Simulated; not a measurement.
System: rock-salt SrSe. Method: Hartree–Fock (PAW).

Numerical settings: plane-wave cutoff 460 eV, 8×8×8 k mesh, Fermi–Dirac smearing 0.01 eV, scalar-relativistic PAW data made under PBE.

A third-order Birch–Murnaghan fit to the energies gives V0 = 33.898 Å³/atom, B0 = 39.3 GPa, B′ = 4.2.

| V (Å³/atom) | P (GPa) |
|---|---|
| 32.219 | ? |
| 33.365 | ? |
| 33.915 | -0.020 |
| 34.763 | ? |
| 35.611 | ? |

Task: Estimate the withheld pressures from this fit; the answers are the runs' own values.

Result: 
- 32.219, P (GPa): 2.224
- 33.365, P (GPa): 0.645
- 34.763, P (GPa): -0.939
- 35.611, P (GPa): -1.745

The formula P = (3/2) B0 (x^(7/3) − x^(5/3)) [1 + (3/4)(B′ − 4)(x^(2/3) − 1)] with x = V0/V meets the computed pressures within 0.01 GPa when these rounded values are put in.

Measured, for comparison: equilibrium volume per atom 30.28 Å³/atom (room temperature, no zero-point or thermal correction; as tabulated in Lucero et al. (2012), arXiv:1111.4515). Computed (rounded) less measured: equilibrium volume per atom +12.0 %.

Note: the cell is over a tenth larger than the published one: the level's own overestimate first of all, though another phase or state, or a fault of the published cell, is possible.

Computed values are for the static lattice.

The program is an electronic-structure code.
